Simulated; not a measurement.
**Al2NH (singlet): PBE, r2SCAN, PBE0, B3LYP, wB97M-V, B2PLYP, PBE-QIDH, RPA-PBE over vertical spin and charge gaps, cc-pVTZ**

Aim: run Al2NH (singlet) with these functionals over vertical spin and charge gaps, and hold them against the top wave-function level at the same points.

Program: an electronic-structure code, Gaussian basis. Level of theory: cc-pVTZ, all electrons in the functionals, frozen cores in the correlation of double hybrids and RPA. These are calculated values, not measurements.

The runs, in order: PBE, r2SCAN, PBE0, B3LYP, wB97M-V, B2PLYP, PBE-QIDH, RPA-PBE, at charge 0, singlet; charge 1, doublet.

1 further run of the same task is left out (set aside as unsound or not needed). Runs told in other sessions of the task aren't counted.

## 1. The geometry

The geometry is a PBE0/def2-TZVP stationary point (not a proven minimum).

4 atoms, charge 0, spin multiplicity 1.

Atoms are counted from 1 here; the program's logs count them from 0.

Bond lengths: Al2–N3 1.637 Å, N3–H4 1.000 Å. Angles: Al2–N3–H4 180.0°.

No dispersion term is added; wB97M-V holds VV10 nonlocal correlation. B3LYP takes the VWN-RPA correlation.

The geometry shown and the zero of energy belong to the point charge 0, singlet. The yardstick, UCCSD(T), and other wave-function levels (R restricted, U unrestricted, valence and pair active spaces) come from earlier runs.

## 2. PBE, charge 0, singlet

Input file in.yaml:

```yaml
crystal:
  periodic: [false, false, false]
  atoms:
    - {symbol: Al, position_ang: [0.000000, 0.000000, -3.130600]}
    - {symbol: Al, position_ang: [0.000000, 0.000000, -0.381202]}
    - {symbol: N, position_ang: [0.000000, 0.000000, 1.255893]}
    - {symbol: H, position_ang: [0.000000, 0.000000, 2.255908]}
basis:
  gaussian: {orbitals: cc-pVTZ}
magnetization: {spin_polarized: true, initial_magnetization: 0}
hamiltonian: {xc: {name: PBE}}
output: {orbitals: {seedname: orbitals}}
```

The run is started by

```sh
$ dft run in.yaml --threads 1 --pin off --events-out ev --progress --plain --max-ram 3968MiB --backend cpu
```

Log:

```text
Functional definition: PBE
  name "PBE"
  cite "Perdew, Burke & Ernzerhof, Phys. Rev. Lett. 77, 3865 (1996) doi:10.1103/PhysRevLett.77.3865"
  parent pbe
  parameter kappa = 0.804
  parameter beta = 0.06672455060314922
  exchange = pbe_x(kappa = kappa, mu = beta*pi^2/3)
  correlation = pbe_c(beta = beta)
781 factors; their error is unknown
mean field evaluation 1: about -14670.5515 eV, gradient 6.6e1 eV
mean field evaluation 2: about -14430.5909 eV, gradient 1.2e2 eV
mean field evaluation 4: about -14568.7141 eV, gradient 8.2e1 eV
mean field evaluation 8: about -14690.0846 eV, gradient 6.5e-1 eV
mean field evaluation 16: about -14690.0715 eV, gradient 3.6e-4 eV
mean field evaluation 32: about -14689.6677 eV, gradient 3.4e0 eV
mean field evaluation 64: about -14688.0098 eV, gradient 2.3e-3 eV
mean field evaluation 96: about -14688.3160 eV, gradient 1.1e1 eV
mean field -14690.07150526 eV, -539.8501705303 hartree, gradient 9.8e-6 eV, S^2 0.000000; 9 other end points of the search recorded, 0 dependent functions left out
reference -14690.07153800 eV, -539.8501717334 hartree; 17, 17 occupied and 95, 95 virtual orbitals, 781 factors
Total energy: -14690.07153800 eV, -539.8501717334 hartree
```

Run time: 12 s. Hardware: 1 thread of AMD EPYC 7R13, shared host; peak memory 0.26 GiB.

From the report: ⟨S²⟩ of the determinant 0.000 (pure singlet: 0.00).

## 3. PBE, charge 1, doublet

Changes to in.yaml since step 2:

```diff
@@ -9,3 +9,4 @@
   gaussian: {orbitals: cc-pVTZ}
-magnetization: {spin_polarized: true, initial_magnetization: 0}
+total_charge: 1
+magnetization: {spin_polarized: true, initial_magnetization: 1}
 hamiltonian: {xc: {name: PBE}}
```

The run is started by

```sh
$ dft run in.yaml --threads 2 --pin off --events-out ev --progress --plain --max-ram 23808MiB --backend cuda --devices 0, --max-vram 18GiB
```

Log, cut to the lines that bear on the results:

```text
Functional definition: PBE
  name "PBE"
  cite "Perdew, Burke & Ernzerhof, Phys. Rev. Lett. 77, 3865 (1996) doi:10.1103/PhysRevLett.77.3865"
  parent pbe
[...]
781 factors; their error is unknown
[...]
mean field -14682.37155973 eV, -539.5672027511 hartree, gradient 5.1e-6 eV, S^2 0.780818; 20 other end points of the search recorded, 0 dependent functions left out
reference -14682.37159881 eV, -539.5672041873 hartree; 17, 16 occupied and 95, 96 virtual orbitals, 781 factors
Total energy: -14682.37159881 eV, -539.5672041873 hartree
```

Wall time 22 s (1 × H100 (card shared with other runs) with 2 threads of AMD EPYC 7R13, shared host); peak host memory 0.8 GiB.

From the report: ⟨S²⟩ of the determinant 0.781 (pure doublet: 0.75).

From charge 0, singlet: +742.9 kJ/mol.

## 4. r2SCAN, charge 0, singlet

Changes to in.yaml since step 3:

```diff
@@ -9,5 +9,4 @@
   gaussian: {orbitals: cc-pVTZ}
-total_charge: 1
-magnetization: {spin_polarized: true, initial_magnetization: 1}
-hamiltonian: {xc: {name: PBE}}
-output: {orbitals: {seedname: orbitals}}
+magnetization: {spin_polarized: true, initial_magnetization: 0}
+hamiltonian: {xc: {name: r2SCAN}}
+output: {forces: true}
```

The run is started by

```sh
$ dft run in.yaml --threads 1 --pin off --events-out ev --progress --plain --max-ram 3968MiB --backend cpu
```

Log, cut to the lines that bear on the results:

```text
Functional definition: r2SCAN
  name "r2SCAN"
  cite "Furness, Kaplan, Ning, Perdew & Sun, J. Phys. Chem. Lett. 11, 8208 (2020) doi:10.1021/acs.jpclett.0c02405"
  cite "Furness, Kaplan, Ning, Perdew & Sun, J. Phys. Chem. Lett. 11, 9248 (2020) doi:10.1021/acs.jpclett.0c03077"
  parent r2scan
[...]
781 factors; their error is unknown
[...]
mean field -14696.63082983 eV, -540.0912212620 hartree, gradient 1.5e-5 eV, S^2 0.000000; 6 other end points of the search recorded, 0 dependent functions left out
[...]
reference -14696.63084554 eV, -540.0912218392 hartree; 17, 17 occupied and 95, 95 virtual orbitals, 781 factors
Total energy: -14696.63084554 eV, -540.0912218392 hartree
Atom 0 at     0.000000     0.000000    -3.130600 Å, force    -0.000000     0.000000     0.024989 eV/Å
Atom 1 at     0.000000     0.000000    -0.381202 Å, force     0.000000    -0.000000    -0.640597 eV/Å
Atom 2 at     0.000000     0.000000     1.255893 Å, force     0.000000     0.000000     0.529210 eV/Å
Atom 3 at     0.000000     0.000000     2.255908 Å, force    -0.000000    -0.000000     0.086399 eV/Å
Dipole moment:    -0.000000     0.000000    -0.797571 e Å
```

Wall time 23 s (1 thread of AMD EPYC 7R13, shared host); peak memory 0.27 GiB.

From the report: ⟨S²⟩ of the determinant 0.000 (pure singlet: 0.00).

## 5. r2SCAN, charge 1, doublet

Changes to in.yaml since step 4:

```diff
@@ -9,3 +9,4 @@
   gaussian: {orbitals: cc-pVTZ}
-magnetization: {spin_polarized: true, initial_magnetization: 0}
+total_charge: 1
+magnetization: {spin_polarized: true, initial_magnetization: 1}
 hamiltonian: {xc: {name: r2SCAN}}
```

The run is started by

```sh
$ dft run in.yaml --threads 2 --pin off --events-out ev --progress --plain --max-ram 23808MiB --backend cuda --devices 0, --max-vram 18GiB
```

Log, cut to the lines that bear on the results:

```text
Functional definition: r2SCAN
  name "r2SCAN"
  cite "Furness, Kaplan, Ning, Perdew & Sun, J. Phys. Chem. Lett. 11, 8208 (2020) doi:10.1021/acs.jpclett.0c02405"
  cite "Furness, Kaplan, Ning, Perdew & Sun, J. Phys. Chem. Lett. 11, 9248 (2020) doi:10.1021/acs.jpclett.0c03077"
  parent r2scan
[...]
781 factors; their error is unknown
[...]
mean field -14689.08562154 eV, -539.8139399716 hartree, gradient 2.9e-6 eV, S^2 0.819116; 13 other end points of the search recorded, 0 dependent functions left out
[...]
reference -14689.08563817 eV, -539.8139405829 hartree; 17, 16 occupied and 95, 96 virtual orbitals, 781 factors
WARN: the results are in doubt because the forces break the atoms' symmetry
Total energy: -14689.08563817 eV, -539.8139405829 hartree
Atom 0 at     0.000000     0.000000    -3.130600 Å, force    -0.004728    -0.000000    -0.908197 eV/Å
Atom 1 at     0.000000     0.000000    -0.381202 Å, force     0.157180     0.000000    -2.725524 eV/Å
Atom 2 at     0.000000     0.000000     1.255893 Å, force    -0.389029     0.000000     3.160695 eV/Å
Atom 3 at     0.000000     0.000000     2.255908 Å, force     0.236577    -0.000000     0.473025 eV/Å
Dipole moment:    -0.034655    -0.000000    -0.342219 e Å
In doubt: the forces break the atoms' symmetry
```

Run time: 27 s. Hardware: 1 × H100 (card shared with other runs) with 2 threads of AMD EPYC 7R13, shared host; peak host memory 0.84 GiB.

From the report: ⟨S²⟩ of the determinant 0.819 (pure doublet: 0.75). The program marks this result as in doubt; its last lines say why.

From charge 0, singlet: +728.0 kJ/mol.

## 6. PBE0, charge 0, singlet

Changes to in.yaml since step 5:

```diff
@@ -9,5 +9,4 @@
   gaussian: {orbitals: cc-pVTZ}
-total_charge: 1
-magnetization: {spin_polarized: true, initial_magnetization: 1}
-hamiltonian: {xc: {name: r2SCAN}}
-output: {forces: true}
+magnetization: {spin_polarized: true, initial_magnetization: 0}
+hamiltonian: {xc: {name: PBE0}}
+output: {forces: true, orbitals: {seedname: orbitals}}
```

The run is started by

```sh
$ dft run in.yaml --threads 1 --pin off --events-out ev --progress --plain --max-ram 3968MiB --backend cpu
```

Log, cut to the lines that bear on the results:

```text
Functional definition: PBE0
  name "PBE0"
  cite "Adamo & Barone, J. Chem. Phys. 110, 6158 (1999) doi:10.1063/1.478522"
  cite "Perdew, Burke & Ernzerhof, Phys. Rev. Lett. 77, 3865 (1996) doi:10.1103/PhysRevLett.77.3865"
  parent pbe
[...]
808 factors; their error is unknown
[...]
mean field -14691.02233641 eV, -539.8851129305 hartree, gradient 3.2e-5 eV, S^2 0.000000; 2 other end points of the search recorded, 0 dependent functions left out
[...]
reference -14691.02236140 eV, -539.8851138488 hartree; 17, 17 occupied and 95, 95 virtual orbitals, 808 factors
Total energy: -14691.02236140 eV, -539.8851138488 hartree
Atom 0 at     0.000000     0.000000    -3.130600 Å, force     0.000000    -0.000000     0.006258 eV/Å
Atom 1 at     0.000000     0.000000    -0.381202 Å, force    -0.000000    -0.000000    -0.212983 eV/Å
Atom 2 at     0.000000     0.000000     1.255893 Å, force    -0.000000     0.000000     0.201360 eV/Å
Atom 3 at     0.000000     0.000000     2.255908 Å, force     0.000000    -0.000000     0.005365 eV/Å
Dipole moment:    -0.000000     0.000000    -0.925665 e Å
```

Wall time 5.5 s (1 thread of AMD EPYC 7R13, shared host); peak memory 0.26 GiB.

From the report: ⟨S²⟩ of the determinant 0.000 (pure singlet: 0.00).

Orbitals, density, ELF and potential are computed afterwards from the orbital file.

Frontier orbitals at PBE0/cc-pVTZ (alpha spin), with the share of their density that lies nearest to each atom:

```tsv
orbital	energy (eV)	lies on
HOMO-1	-5.90	N3 70 %; Al2 18 %; H4 11 %
HOMO	-5.90	N3 70 %; Al2 18 %; H4 11 %
LUMO	-2.94	Al1 79 %; Al2 15 %
```

ELF in a plane through or near 4 of the atoms.

Ten even steps from '0' (0.00) to '9' (1.00):
```
0000000000000000000000000000
0002320000022111100000000000
0036762100243223210000000000
0279985211465344431000000000
0489996312675445531000000000
1799997435885356653100000000
2899963247982147764421000000
4999910038950028877763000000
6999537429925718668986100000
6999357719917827229997100000
6999366719917727219997100000
6999537529925718668986100000
4999821138951128877763000000
2899963247973147764421000000
1799996435885356653100000000
0489996312675445531000000000
0279985211465344431000000000
0036762100243223210000000000
0002320000012111100000000000
0000000000000000000000000000
```
The map spans 11.5 Å across and 5.2 Å up, centred on the molecule. Atoms in the plane (x, y in Å): Al1 (-3.1, 0.0), Al2 (-0.4, 0.0), N3 (1.3, 0.0), H4 (2.3, 0.0).

log10 of the density (e/Å³) in the same plane.

Ten even steps from ' ' (-4.0) to '@' (1.7):
```
  ......::::::::::::::::::::::::::....                  
....::::::::::::::::::----------::::::..                
..::::------------------------------::::..              
..::----========----================----::..            
::::--================================--::::            
::----====++++++======++++++++++++++====--::..          
::--====++++++++++++++++++++++******++====--::          
::--==++++******++++++++********##****++==--::..        
::--==++++##%%%%**++****%%%%**########**++==::..        
::--==++**%%@@@@********@@@@####%%%%####++==--..        
::--==++**%%@@@@********@@@@####%%%%####++==--..        
::--==++++##%%%%**++****%%%%**########**++==::..        
::--==++++******++++++++********##****++==--::..        
::--====++++++++++++++++++++++******++====--::          
::----====++++++======++++++++++++++====--::..          
::::--================================--::..            
..::----========----================----::..            
..::::------------------------------::::..              
....::::::::::::::::::----------::::::..                
  ......::::::::..::::::::::::::::....                  
```
The map spans 11.5 Å across and 5.2 Å up, centred on the molecule. Atoms in the plane (x, y in Å): Al1 (-3.1, 0.0), Al2 (-0.4, 0.0), N3 (1.3, 0.0), H4 (2.3, 0.0).

On the surface of density 0.002 e/bohr³ the electrostatic potential runs from -1.85 V near N3 to 2.57 V near Al1.

## 7. PBE0, charge 1, doublet

Changes to in.yaml since step 6:

```diff
@@ -9,3 +9,4 @@
   gaussian: {orbitals: cc-pVTZ}
-magnetization: {spin_polarized: true, initial_magnetization: 0}
+total_charge: 1
+magnetization: {spin_polarized: true, initial_magnetization: 1}
 hamiltonian: {xc: {name: PBE0}}
```

The run is started by

```sh
$ dft run in.yaml --threads 2 --pin off --events-out ev --progress --plain --max-ram 23808MiB --backend cuda --devices 0, --max-vram 18GiB
```

Log, cut to the lines that bear on the results:

```text
Functional definition: PBE0
  name "PBE0"
  cite "Adamo & Barone, J. Chem. Phys. 110, 6158 (1999) doi:10.1063/1.478522"
  cite "Perdew, Burke & Ernzerhof, Phys. Rev. Lett. 77, 3865 (1996) doi:10.1103/PhysRevLett.77.3865"
  parent pbe
[...]
808 factors; their error is unknown
[...]
mean field -14683.64116920 eV, -539.6138600385 hartree, gradient 2.5e-6 eV, S^2 0.755149; 5 other end points of the search recorded, 0 dependent functions left out
[...]
reference -14683.64119791 eV, -539.6138610938 hartree; 17, 16 occupied and 95, 96 virtual orbitals, 808 factors
Total energy: -14683.64119791 eV, -539.6138610938 hartree
Atom 0 at     0.000000     0.000000    -3.130600 Å, force     0.000000    -0.000000    -1.013135 eV/Å
Atom 1 at     0.000000     0.000000    -0.381202 Å, force    -0.000000    -0.000000    -2.717852 eV/Å
Atom 2 at     0.000000     0.000000     1.255893 Å, force    -0.000000     0.000000     3.272408 eV/Å
Atom 3 at     0.000000     0.000000     2.255908 Å, force     0.000000    -0.000000     0.458578 eV/Å
Dipole moment:    -0.000000    -0.000000    -0.313379 e Å
```

Run time: 17 s. Hardware: 1 × H100 (card shared with other runs) with 2 threads of AMD EPYC 7R13, shared host; peak host memory 0.81 GiB.

From the report: ⟨S²⟩ of the determinant 0.755 (pure doublet: 0.75).

From charge 0, singlet: +712.2 kJ/mol.

## 8. B3LYP, charge 0, singlet

Changes to in.yaml since step 7:

```diff
@@ -9,5 +9,3 @@
   gaussian: {orbitals: cc-pVTZ}
-total_charge: 1
-magnetization: {spin_polarized: true, initial_magnetization: 1}
-hamiltonian: {xc: {name: PBE0}}
-output: {forces: true, orbitals: {seedname: orbitals}}
+magnetization: {spin_polarized: true, initial_magnetization: 0}
+hamiltonian: {xc: {name: B3LYP}}
```

The run is started by

```sh
$ dft run in.yaml --threads 1 --pin off --events-out ev --progress --plain --max-ram 3968MiB --backend cpu
```

Log, cut to the lines that bear on the results:

```text
Functional definition: B3LYP
  name "B3LYP"
  cite "Stephens, Devlin, Chabalowski & Frisch, J. Phys. Chem. 98, 11623 (1994) doi:10.1021/j100096a001"
  cite "Becke, Phys. Rev. A 38, 3098 (1988) doi:10.1103/PhysRevA.38.3098"
  cite "Lee, Yang & Parr, Phys. Rev. B 37, 785 (1988) doi:10.1103/PhysRevB.37.785"
  cite "Vosko, Wilk & Nusair, Can. J. Phys. 58, 1200 (1980) doi:10.1139/p80-159"
[...]
805 factors; their error is unknown
[...]
mean field -14700.27150251 eV, -540.2250135154 hartree, gradient 5.2e-5 eV, S^2 0.000000; 3 other end points of the search recorded, 0 dependent functions left out
reference -14700.27170577 eV, -540.2250209852 hartree; 17, 17 occupied and 95, 95 virtual orbitals, 805 factors
Total energy: -14700.27170577 eV, -540.2250209852 hartree
```

Wall time 4 s (1 thread of AMD EPYC 7R13, shared host); peak memory 0.25 GiB.

From the report: ⟨S²⟩ of the determinant 0.000 (pure singlet: 0.00).

## 9. B3LYP, charge 1, doublet

Changes to in.yaml since step 8:

```diff
@@ -9,3 +9,4 @@
   gaussian: {orbitals: cc-pVTZ}
-magnetization: {spin_polarized: true, initial_magnetization: 0}
+total_charge: 1
+magnetization: {spin_polarized: true, initial_magnetization: 1}
 hamiltonian: {xc: {name: B3LYP}}
```

The run is started by

```sh
$ dft run in.yaml --threads 2 --pin off --events-out ev --progress --plain --max-ram 23808MiB --backend cuda --devices 0, --max-vram 18GiB
```

Log, cut to the lines that bear on the results:

```text
Functional definition: B3LYP
  name "B3LYP"
  cite "Stephens, Devlin, Chabalowski & Frisch, J. Phys. Chem. 98, 11623 (1994) doi:10.1021/j100096a001"
  cite "Becke, Phys. Rev. A 38, 3098 (1988) doi:10.1103/PhysRevA.38.3098"
  cite "Lee, Yang & Parr, Phys. Rev. B 37, 785 (1988) doi:10.1103/PhysRevB.37.785"
  cite "Vosko, Wilk & Nusair, Can. J. Phys. 58, 1200 (1980) doi:10.1139/p80-159"
[...]
805 factors; their error is unknown
[...]
mean field -14692.82857612 eV, -539.9514910153 hartree, gradient 1.6e-5 eV, S^2 0.754362; 7 other end points of the search recorded, 0 dependent functions left out
reference -14692.82879963 eV, -539.9514992292 hartree; 17, 16 occupied and 95, 96 virtual orbitals, 805 factors
Total energy: -14692.82879963 eV, -539.9514992292 hartree
```

Wall time 20 s (1 × H100 (card shared with other runs) with 2 threads of AMD EPYC 7R13, shared host); peak host memory 0.8 GiB.

From the report: ⟨S²⟩ of the determinant 0.754 (pure doublet: 0.75).

From charge 0, singlet: +718.1 kJ/mol.

## 10. wB97M-V, charge 0, singlet

Changes to in.yaml since step 9:

```diff
@@ -9,4 +9,4 @@
   gaussian: {orbitals: cc-pVTZ}
-total_charge: 1
-magnetization: {spin_polarized: true, initial_magnetization: 1}
-hamiltonian: {xc: {name: B3LYP}}
+magnetization: {spin_polarized: true, initial_magnetization: 0}
+hamiltonian: {xc: {name: wB97M-V}}
+output: {forces: true, orbitals: {seedname: orbitals}}
```

The run is started by

```sh
$ dft run in.yaml --threads 1 --pin off --events-out ev --progress --plain --max-ram 3968MiB --backend cpu
```

Log, cut to the lines that bear on the results:

```text
Functional definition: wB97M-V
  name "wB97M-V"
  cite "Mardirossian & Head-Gordon, J. Chem. Phys. 144, 214110 (2016) doi:10.1063/1.4952647"
  cite "Becke, J. Chem. Phys. 107, 8554 (1997) doi:10.1063/1.475007"
  cite "Vydrov & Van Voorhis, J. Chem. Phys. 133, 244103 (2010) doi:10.1063/1.3521275"
  # Of w^i u^j: cxij and so on, Table III.
[...]
  gx(w, u) = 1 - cx + cx01*u + cx10*w
  gss(w, u) = css00 + css04*u^4 + css10*w + css20*w^2 + css43*w^4*u^3
  gos(w, u) = cos00 + cos10*w + (cos20 + cos21*u)*w^2 + (cos60 + cos61*u)*w^6
[...]
      + integral(e_c_pw_mod_opposite_spin*gos(b97_w_opposite, b97_u_opposite)) + vv10(b, c)
781 factors; their error is unknown
174 factors; integrals over basis functions are off by at most 6.9e-5 eV
[...]
mean field -14697.77561407 eV, -540.1332913068 hartree, gradient 7.3e-5 eV, S^2 0.000000; 2 other end points of the search recorded, 0 dependent functions left out
[...]
reference -14697.77565564 eV, -540.1332928344 hartree; 17, 17 occupied and 95, 95 virtual orbitals, 781 factors
Total energy: -14697.77565564 eV, -540.1332928344 hartree
Atom 0 at     0.000000     0.000000    -3.130600 Å, force     0.000000    -0.000000    -0.038822 eV/Å
Atom 1 at     0.000000     0.000000    -0.381202 Å, force     0.000000    -0.000000     0.025103 eV/Å
Atom 2 at     0.000000     0.000000     1.255893 Å, force    -0.000000     0.000000     0.028032 eV/Å
Atom 3 at     0.000000     0.000000     2.255908 Å, force    -0.000000    -0.000000    -0.014313 eV/Å
Dipole moment:    -0.000000     0.000000    -1.131452 e Å
```

Wall time 12 s (1 thread of AMD EPYC 7R13, shared host); peak memory 0.38 GiB.

From the report: ⟨S²⟩ of the determinant 0.000 (pure singlet: 0.00).

## 11. wB97M-V, charge 1, doublet

Changes to in.yaml since step 10:

```diff
@@ -9,3 +9,4 @@
   gaussian: {orbitals: cc-pVTZ}
-magnetization: {spin_polarized: true, initial_magnetization: 0}
+total_charge: 1
+magnetization: {spin_polarized: true, initial_magnetization: 1}
 hamiltonian: {xc: {name: wB97M-V}}
```

The run is started by

```sh
$ dft run in.yaml --threads 2 --pin off --events-out ev --progress --plain --max-ram 23808MiB --backend cuda --devices 0, --max-vram 18GiB
```

Log, cut to the lines that bear on the results:

```text
Functional definition: wB97M-V
  name "wB97M-V"
  cite "Mardirossian & Head-Gordon, J. Chem. Phys. 144, 214110 (2016) doi:10.1063/1.4952647"
  cite "Becke, J. Chem. Phys. 107, 8554 (1997) doi:10.1063/1.475007"
  cite "Vydrov & Van Voorhis, J. Chem. Phys. 133, 244103 (2010) doi:10.1063/1.3521275"
  # Of w^i u^j: cxij and so on, Table III.
[...]
  gx(w, u) = 1 - cx + cx01*u + cx10*w
  gss(w, u) = css00 + css04*u^4 + css10*w + css20*w^2 + css43*w^4*u^3
  gos(w, u) = cos00 + cos10*w + (cos20 + cos21*u)*w^2 + (cos60 + cos61*u)*w^6
[...]
      + integral(e_c_pw_mod_opposite_spin*gos(b97_w_opposite, b97_u_opposite)) + vv10(b, c)
781 factors; their error is unknown
174 factors; integrals over basis functions are off by at most 6.9e-5 eV
[...]
mean field -14690.55142446 eV, -539.8678072353 hartree, gradient 5.3e-5 eV, S^2 0.754409; 3 other end points of the search recorded, 0 dependent functions left out
[...]
reference -14690.55146886 eV, -539.8678088671 hartree; 17, 16 occupied and 95, 96 virtual orbitals, 781 factors
Total energy: -14690.55146886 eV, -539.8678088671 hartree
Atom 0 at     0.000000     0.000000    -3.130600 Å, force     0.000000    -0.000000    -1.091920 eV/Å
Atom 1 at     0.000000     0.000000    -0.381202 Å, force    -0.000000    -0.000000    -2.742149 eV/Å
Atom 2 at     0.000000     0.000000     1.255893 Å, force     0.000000     0.000000     3.427576 eV/Å
Atom 3 at     0.000000     0.000000     2.255908 Å, force    -0.000000    -0.000000     0.406493 eV/Å
Dipole moment:    -0.000000    -0.000000    -0.430387 e Å
```

Run time: 28 s. Hardware: 1 × H100 (card shared with other runs) with 2 threads of AMD EPYC 7R13, shared host; peak host memory 0.93 GiB.

From the report: ⟨S²⟩ of the determinant 0.754 (pure doublet: 0.75).

From charge 0, singlet: +697.0 kJ/mol.

(Continued in part 2 of 2.)
